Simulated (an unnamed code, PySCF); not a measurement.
**How well does each level of theory give the lattice constant a of zinc-blende InP?**

Reference value: 5.858 Å (measured, static lattice: zero-point anharmonic expansion removed; as tabulated in Mejia-Rodriguez and Trickey (2018), arXiv:1807.09216).

Q: Which of these levels comes closest to the reference?
A) MP2 (PySCF)
B) rVV10 (unnamed code)
C) r²SCAN0 (unnamed code)
D) PBE (unnamed code)

A: C, r²SCAN0 (unnamed code)

```tsv
level (code)	value (Å)	error (%)
PBE (unnamed code)	5.959	+1.72
rVV10 (unnamed code)	5.980	+2.08
r²SCAN0 (unnamed code)	5.873	+0.26
MP2 (PySCF)	5.966 ± 0.02	+1.84
```

Closest of the ranked levels: r²SCAN0 (+0.26 %). Of the three density functionals, rVV10 (+2.08 %) misses by most. MP2 (+1.84 %) misses by about as much as PBE and rVV10, and its bar is too wide to order it against either. Of the ranked levels only r²SCAN0 lands within 0.5 %. All 4 levels lie above the reference.

A ± on a computed value is a rough bar: the spread of its extrapolation, a floor set from checks against published values, or a statistical error. MP2 here leaves the In 4d shell out of the correlation, and its bar doesn't cover this. Cutoffs and k meshes differ between the levels. The unnamed code's density-functional and Hartree–Fock values are scalar-relativistic unless marked +SOC, with PAW data made under PBE.

Differences are worked out from the printed values.
